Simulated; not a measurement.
**Question.** Pb (fcc (Cu type), Fm-3m) is relaxed with PBE+D3(BJ) (plane waves, PAW). What lattice parameters of the conventional cell result?

**Answer.** a = 4.959 Å.

Measured, for comparison: a (Å) 4.902 [static lattice; 0 K; as given in Gábor I. Csonka, John P. Perdew, Adrienn Ruzsinszky et al., Physical Review B (2009), arXiv:0903.4037] against 4.959. The calculation is for a static lattice.

Symmetry was held in the PBE+D3(BJ) relaxation. The pairwise dispersion correction was not fitted to metals. Spin–orbit coupling is left out wherever it is not named.

Potentials: the later of the program's two PAW sets.
